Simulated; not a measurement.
**NH3O (triplet): inputs that go wrong at distance N1–H4 along a hydrogen transfer = 0.942 Å**

2 inputs are run for NH3O (triplet) as typed; the log has to tell whether the result can be used and what must change.

Program: an electronic-structure code, Gaussian basis. Level of theory: the settings change from run to run. These are calculated values, not measurements.

### Step 1. What is computed

The geometry derives from fragments relaxed apart (PBE0/def2-TZVP) and kept rigid, so it is no stationary point. A hydrogen atom is moved between rigid fragments.

5 atoms, charge 0, spin multiplicity 3.

Atoms are counted from 1 here; the program's logs count them from 0.

Bond lengths: N1–H2 1.012 Å, N1–H3 1.012 Å, N1–H4 0.942 Å. Angles: H2–N1–H3 107.1°, H2–N1–H4 107.1°, H3–N1–H4 107.1°.

### Step 2. Attempt 1

File in.yaml:

```yaml
crystal:
  periodic: [false, false, false]
  atoms:
    - {symbol: N, position_ang: [-1.252097, -0.017258, -0.026862]}
    - {symbol: H, position_ang: [-1.549377, 0.950575, -0.026861]}
    - {symbol: H, position_ang: [-1.549376, -0.419557, 0.853398]}
    - {symbol: H, position_ang: [-0.310097, -0.017258, -0.026862]}
    - {symbol: O, position_ang: [1.310903, -0.017257, -0.026862]}
basis:
  gaussian: {orbitals: cc-pVDZ, fitting: {mean_field: def2-universal-jkfit}}
magnetization: {spin_polarized: false, initial_magnetization: 2}
hamiltonian: {xc: pbe0}
correlation: {active_space: {window: {electrons: 4, orbitals: 4}}}
scf: {lower_state_search: light}
```

The run is started by

```
dft run in.yaml --threads 1 --pin off --events-out ev --progress --plain --max-ram 2393MiB
```

Standard output:

```text
Error: invalid value for `correlation.active_space`: it starts from restricted Hartree–Fock orbitals; set hamiltonian.xc: hf without magnetization.spin_polarized
```

It took 0.03 s on 1 thread of Intel Xeon Platinum 8488C, shared host.

Diagnosis: The run was refused. An active space is asked on a functional's orbitals. Cure: start from Hartree-Fock.

### Step 3. Attempt 2

File in.yaml:

```yaml
crystal:
  periodic: [false, false, false]
  atoms:
    - {symbol: N, position_ang: [-0.662610, -0.009133, -0.014215]}
    - {symbol: H, position_ang: [-0.819930, 0.503044, -0.014215]}
    - {symbol: H, position_ang: [-0.819930, -0.222030, 0.451618]}
    - {symbol: H, position_ang: [-0.164103, -0.009133, -0.014215]}
    - {symbol: O, position_ang: [0.693730, -0.009132, -0.014215]}
basis:
  gaussian: {orbitals: 6-31G, fitting: {mean_field: def2-universal-jkfit}}
magnetization: {spin_polarized: false, initial_magnetization: 2}
correlation: {method: fic_mrcisd_q, electrons: outside_noble_gas, active_space: {window: {electrons: 2, orbitals: 6}}}
```

Same command.

Standard output:

```text
Functional definition: HF
  name "HF"
  cite "Fock, Z. Phys. 61, 126 (1930) doi:10.1007/BF01340294"
  parent pbe
  exchange = exact_x
  correlation = 0
208 factors; integrals over basis functions are off by at most 3.1e-3 eV
mean field evaluation 1: about -3486.3857 eV, gradient 4.1e1 eV
mean field evaluation 2: about -3489.1559 eV, gradient 1.3e1 eV
mean field evaluation 4: about -3489.6982 eV, gradient 1.1e0 eV
mean field evaluation 8: about -3489.7061 eV, gradient 2.1e-6 eV
mean field evaluation 16: about -3489.6097 eV, gradient 4.0e0 eV
mean field -3489.70609228 eV, -128.2443334834 hartree, gradient 2.1e-6 eV, S^2 2.000000; 6 other end points of the search recorded, 0 dependent functions left out
reference -3489.70609228 eV, -128.2443334834 hartree; 10, 8 occupied and 14, 16 virtual orbitals, 208 factors
state -3489.80239291 eV, -128.2478724664 hartree
contracted CI cycle   1: correlation 0.00000000 eV, 0.0000000000 hartree, residual 2.14e1 eV
contracted CI cycle   2: correlation -3.98824127 eV, -0.1465651634 hartree, residual 4.17e0 eV
contracted CI cycle   3: correlation -4.19018875 eV, -0.1539865965 hartree, residual 1.35e0 eV
contracted CI cycle   4: correlation -4.21559025 eV, -0.1549200841 hartree, residual 5.30e-1 eV
contracted CI cycle   5: correlation -4.22002746 eV, -0.1550831486 hartree, residual 2.21e-1 eV
contracted CI cycle   6: correlation -4.22065455 eV, -0.1551061938 hartree, residual 8.42e-2 eV
contracted CI cycle   7: correlation -4.22072908 eV, -0.1551089330 hartree, residual 2.79e-2 eV
contracted CI cycle   8: correlation -4.22073757 eV, -0.1551092448 hartree, residual 9.22e-3 eV
contracted CI cycle   9: correlation -4.22073852 eV, -0.1551092796 hartree, residual 3.10e-3 eV
contracted CI cycle  10: correlation -4.22073862 eV, -0.1551092835 hartree, residual 9.84e-4 eV
state -3489.80239291 eV, -128.2478724664 hartree; corrected -3494.25401682 eV, -128.4114666278 hartree
WARN: 2 active orbitals are nearly empty or full. The corrections depend on them more than the energy does, and are more stable in an active space without them
Total energy: -3494.25401682 eV, -128.4114666278 hartree
```

It took 1.4 s on 1 thread of Intel Xeon Platinum 8488C, shared host.

Diagnosis: The run converged, which proves nothing about the input. The coordinates are scaled by the bohr-ångström factor. The shortest distance is 0.50 Å, against 0.94 Å in the geometry of step 1. Its energy belongs to another geometry. Fix: restore the coordinates in ångström.

### Step 4. How the runs ended

| attempt | level | ended | cause | time |
| --- | --- | --- | --- | --- |
| 1 | CASSCF(4,4)/cc-pVDZ | refused | an active space is asked on a functional's orbitals | 0.03 s |
| 2 | MRCISD+Q(2,6)/6-31G | converged | the coordinates are scaled by the bohr-ångström factor | 1.4 s |

1 refused, 1 converged. The input that converges on a wrong geometry or spin is the dangerous one: no error points at it, so geometry and ⟨S²⟩ have to be checked.
